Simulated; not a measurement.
**SiH2F+ (SMILES F[SiH2+]): single points off equilibrium**

The atoms stand at a structure displaced at random from a GFN2-xTB minimum. How far do the functionals agree with CCSD(T) there?

Method: single points in def2-TZVPP; program: unnamed code, Gaussian basis.

Correlated methods freeze the cores.

### Step 1. Where the work starts

SMILES `F[SiH2+]`, 4 atoms, charge 1, spin multiplicity 1.

Atoms are counted from 1 here; the program's logs count them from 0.

Bond lengths: F1–Si2 1.669 Å, Si2–H3 1.454 Å, Si2–H4 1.449 Å. Angles: F1–Si2–H3 109.6°, F1–Si2–H4 114.6°, H3–Si2–H4 135.5°.

Geometry (Å):

```xyz
4

F     1.3729    0.5455   -0.4120
Si   -0.1029   -0.0323    0.1096
H    -1.1551    0.8866   -0.2922
H    -0.0564   -1.3528    0.7048
```

### Step 2. CCSD(T)/def2-TZVPP

run/in.yaml

```yaml
crystal:
  periodic: [false, false, false]
  atoms:
    - {symbol: F, position_ang: [1.372900, 0.545500, -0.412000]}
    - {symbol: Si, position_ang: [-0.102900, -0.032300, 0.109600]}
    - {symbol: H, position_ang: [-1.155100, 0.886600, -0.292200]}
    - {symbol: H, position_ang: [-0.056400, -1.352800, 0.704800]}
basis:
  gaussian: {orbitals: def2-TZVPP}
total_charge: 1
correlation: {method: ccsd_t}
output: {forces: true}
```

No record of the launch command was kept for these runs.

Output, shortened:

```text
Functional definition: HF
  name "HF"
  cite "Fock, Z. Phys. 61, 126 (1930) doi:10.1007/BF01340294"
  parent pbe
[...]
600 factors; integrals over basis functions are off by at most 8.7e-4 eV
[...]
mean field -10593.57798714 eV, -389.3068104424 hartree, gradient 9.7e-6 eV, S^2 0.000000; 0 other end points of the search recorded, 0 dependent functions left out
6 core orbitals not correlated: weight in the atoms' cores, before any rotation towards them, 1.000 or more for the frozen orbitals, at most 0.000 for the correlated occupied ones
reference -10593.57798714 eV, -389.3068104424 hartree; 6, 6 occupied and 89, 89 virtual orbitals, 600 factors
second order -9.60546279 eV of doubles, -0.00000000 eV of singles
cycle   1  -9.64687680 eV  change   -4.1e-2 eV  update   8.5e-2
[...]
cycle  10  -9.99467505 eV  change   -5.2e-6 eV  update   8.3e-6
perturbative correction -0.29347929 eV, -0.0107851650 hartree
[...]
Total energy: -10603.86614149 eV, -389.6848931410 hartree
Atom 0 at     1.372900     0.545500    -0.412000 Å, force    -3.599091    -1.517619     1.442966 eV/Å
Atom 1 at    -0.102900    -0.032300     0.109600 Å, force     4.038941     1.723214    -1.876335 eV/Å
Atom 2 at    -1.155100     0.886600    -0.292200 Å, force    -0.315250    -0.040559     0.200133 eV/Å
Atom 3 at    -0.056400    -1.352800     0.704800 Å, force    -0.124601    -0.165037     0.233237 eV/Å
Dipole moment:    -0.818542    -0.324855     0.316901 e Å
```

Wall time 4.6 s (4 threads, shared host); peak memory 0.5 GiB.

### Step 3. PBE0-D4/def2-TZVPP

run/in.yaml: that of step 2 with these lines changed.

```diff
@@ -10,3 +10,3 @@
 total_charge: 1
-correlation: {method: ccsd_t}
-output: {forces: true}
+hamiltonian: {xc: pbe0, dispersion: d4}
+output: {forces: true, orbitals: {seedname: orbitals}}
```

The log in run was not kept; the run's report gives a total energy of -10613.979390 eV.

Wall time 0.45 s (4 threads, shared host); peak memory 0.13 GiB.

### Step 4. wB97M-V/def2-TZVPP

run/in.yaml: that of step 3 with these lines changed.

```diff
@@ -10,3 +10,3 @@
 total_charge: 1
-hamiltonian: {xc: pbe0, dispersion: d4}
-output: {forces: true, orbitals: {seedname: orbitals}}
+hamiltonian: {xc: {name: wB97M-V}}
+output: {forces: true}
```

Output, shortened:

```text
Functional definition: wB97M-V
  name "wB97M-V"
  cite "Mardirossian & Head-Gordon, J. Chem. Phys. 144, 214110 (2016) doi:10.1063/1.4952647"
  cite "Becke, J. Chem. Phys. 107, 8554 (1997) doi:10.1063/1.475007"
  cite "Vydrov & Van Voorhis, J. Chem. Phys. 133, 244103 (2010) doi:10.1063/1.3521275"
  # Of w^i u^j: cxij and so on, Table III.
[...]
  gx(w, u) = 1 - cx + cx01*u + cx10*w
  gss(w, u) = css00 + css04*u^4 + css10*w + css20*w^2 + css43*w^4*u^3
  gos(w, u) = cos00 + cos10*w + (cos20 + cos21*u)*w^2 + (cos60 + cos61*u)*w^6
[...]
      + integral(e_c_pw_mod_opposite_spin*gos(b97_w_opposite, b97_u_opposite)) + vv10(b, c)
565 factors; their error is unknown
121 factors; integrals over basis functions are off by at most 1.8e-5 eV
[...]
mean field -10618.74266365 eV, -390.2315952470 hartree, gradient 3.9e-5 eV, S^2 0.000000; 0 other end points of the search recorded, 0 dependent functions left out
[...]
reference -10618.74269889 eV, -390.2315965420 hartree; 12, 12 occupied and 89, 89 virtual orbitals, 565 factors
Total energy: -10618.74269889 eV, -390.2315965420 hartree
Atom 0 at     1.372900     0.545500    -0.412000 Å, force    -3.512927    -1.482170     1.405247 eV/Å
Atom 1 at    -0.102900    -0.032300     0.109600 Å, force     3.836150     1.646020    -1.799734 eV/Å
Atom 2 at    -1.155100     0.886600    -0.292200 Å, force    -0.229059    -0.071990     0.203768 eV/Å
Atom 3 at    -0.056400    -1.352800     0.704800 Å, force    -0.094164    -0.091860     0.190719 eV/Å
Dipole moment:    -0.822938    -0.326771     0.317203 e Å
```

Run time: 1.4 s. Hardware: 4 threads, shared host; peak memory 0.18 GiB.

### Step 5. r2SCAN-D4/def2-TZVPP

run/in.yaml: that of step 4 with these lines changed.

```diff
@@ -10,3 +10,3 @@
 total_charge: 1
-hamiltonian: {xc: {name: wB97M-V}}
+hamiltonian: {xc: r2scan, dispersion: d4}
 output: {forces: true}
```

The log in run was not kept; the run's report gives a total energy of -10618.074753 eV.

Wall time 0.95 s (4 threads, shared host); peak memory 0.14 GiB.

### Step 6. PBE-D4/def2-TZVPP

run/in.yaml: that of step 5 with these lines changed.

```diff
@@ -10,3 +10,3 @@
 total_charge: 1
-hamiltonian: {xc: r2scan, dispersion: d4}
+hamiltonian: {xc: pbe, dispersion: d4}
 output: {forces: true}
```

The log in run was not kept; the run's report gives a total energy of -10613.324748 eV.

It took 0.45 s on 4 threads, shared host; peak memory 0.12 GiB.

### Step 7. B97M-V/def2-TZVPP

run/in.yaml: that of step 6 with these lines changed.

```diff
@@ -10,3 +10,3 @@
 total_charge: 1
-hamiltonian: {xc: pbe, dispersion: d4}
+hamiltonian: {xc: {name: B97M-V}}
 output: {forces: true}
```

The log in run was not kept; the run's report gives a total energy of -10616.902115 eV.

Wall time 1.4 s (4 threads, shared host); peak memory 0.16 GiB.

### Step 8. HSE06-D4/def2-TZVPP

run/in.yaml: that of step 7 with these lines changed.

```diff
@@ -10,3 +10,3 @@
 total_charge: 1
-hamiltonian: {xc: {name: B97M-V}}
+hamiltonian: {xc: hse06, dispersion: d4}
 output: {forces: true}
```

Output, shortened:

```text
Functional definition: HSE06
  name "HSE06"
  cite "Heyd, Scuseria & Ernzerhof, J. Chem. Phys. 118, 8207 (2003) doi:10.1063/1.1564060"
  cite "Krukau, Vydrov, Izmaylov & Scuseria, J. Chem. Phys. 125, 224106 (2006) doi:10.1063/1.2404663"
  cite "Heyd & Scuseria, J. Chem. Phys. 120, 7274 (2004) doi:10.1063/1.1668634"
  cite "Ernzerhof & Perdew, J. Chem. Phys. 109, 3313 (1998) doi:10.1063/1.476928"
  cite "Perdew, Burke & Ernzerhof, Phys. Rev. Lett. 77, 3865 (1996) doi:10.1103/PhysRevLett.77.3865"
[... 1 set-up line as earlier in the session ...]
[...]
  # The whole range is PBE's own exchange, as in plane waves. The composition of these papers is wPBEh.
[...]
565 factors; their error is unknown
49 factors; integrals over basis functions are off by at most 2.0e-6 eV
[...]
mean field -10613.67127382 eV, -390.0452251082 hartree, gradient 1.9e-5 eV, S^2 0.000000; 0 other end points of the search recorded, 0 dependent functions left out
[...]
reference -10613.67130283 eV, -390.0452261743 hartree; 12, 12 occupied and 89, 89 virtual orbitals, 565 factors
Total energy: -10613.69117115 eV, -390.0459563216 hartree
Atom 0 at     1.372900     0.545500    -0.412000 Å, force    -3.587440    -1.511703     1.431788 eV/Å
Atom 1 at    -0.102900    -0.032300     0.109600 Å, force     4.079931     1.748925    -1.861477 eV/Å
Atom 2 at    -1.155100     0.886600    -0.292200 Å, force    -0.408257     0.086226     0.134616 eV/Å
Atom 3 at    -0.056400    -1.352800     0.704800 Å, force    -0.084234    -0.323448     0.295073 eV/Å
Dipole moment:    -0.821353    -0.326055     0.315753 e Å
```

It took 0.6 s on 4 threads, shared host; peak memory 0.14 GiB.

### Step 9. Comparison

| method | RMS force component (eV/Å) | RMS error against CCSD(T) (eV/Å) | angle to CCSD(T) forces (°) |
| --- | --- | --- | --- |
| CCSD(T) | 1.834 | reference | reference |
| PBE0-D4 | 1.843 | 0.071 | 2.2 |
| wB97M-V | 1.764 | 0.081 | 1.3 |
| r2SCAN-D4 | 1.795 | 0.070 | 1.8 |
| PBE-D4 | 1.576 | 0.321 | 6.4 |
| B97M-V | 1.861 | 0.038 | 0.8 |
| HSE06-D4 | 1.843 | 0.072 | 2.2 |

Energy less the free neutral atoms in their ground states at the same level (atoms from separate runs):

Differences are taken before rounding.

| method | rung | energy less atoms (kcal/mol) | from CCSD(T) (kcal/mol) |
| --- | --- | --- | --- |
| PBE-D4 | GGA | -88.6 | -5.5 |
| r2SCAN-D4 | meta-GGA | -86.8 | -3.6 |
| B97M-V | meta-GGA | -88.0 | -4.9 |
| PBE0-D4 | hybrid | -80.8 | +2.3 |
| HSE06-D4 | screened hybrid | -81.2 | +2.0 |
| wB97M-V | range-separated hybrid | -91.4 | -8.2 |
| Hartree-Fock | wavefunction | -28.0 | +55.2 |
| MP2 | wavefunction | -90.2 | -7.0 |
| CCSD | wavefunction | -80.1 | +3.1 |
| CCSD(T) | wavefunction | -83.2 | 0 |

What each level took, beside its miss in the forces (shared host):

| method | time | RMS force error (eV/Å) |
| --- | --- | --- |
| CCSD(T) | 4.6 s | 0 |
| PBE0-D4 | 0.45 s | 0.071 |
| wB97M-V | 1.4 s | 0.081 |
| r2SCAN-D4 | 0.95 s | 0.070 |
| PBE-D4 | 0.45 s | 0.321 |
| B97M-V | 1.4 s | 0.038 |
| HSE06-D4 | 0.6 s | 0.072 |

### Step 10. Outcome

| quantity | value |
| --- | --- |
| energy less free atoms, CCSD(T)/def2-TZVPP | -83.2 kcal/mol |
| RMS force component | 1.576 to 1.861 eV/Å over the methods |
| RMS force error | PBE0-D4 0.071, wB97M-V 0.081, r2SCAN-D4 0.070, PBE-D4 0.321, B97M-V 0.038, HSE06-D4 0.072 eV/Å |
| HOMO and LUMO, PBE0-D4 | -17.95 and -10.15 eV |
| T1 diagnostic | 0.017 |

In words: Against CCSD(T) the functionals' energies less atoms differ by -8.2 to +2.3 kcal/mol, PBE-D4 by -5.5 kcal/mol. CCSD(T) in triple zeta still lacks some correlation energy of the bonds, so part of these gaps is its own basis error and they don't rank the functionals. On forces the order runs from B97M-V to PBE-D4. Frozen-core CCSD(T) forces in triple zeta carry basis errors of their own, and this is one geometry, so small gaps rank nothing.
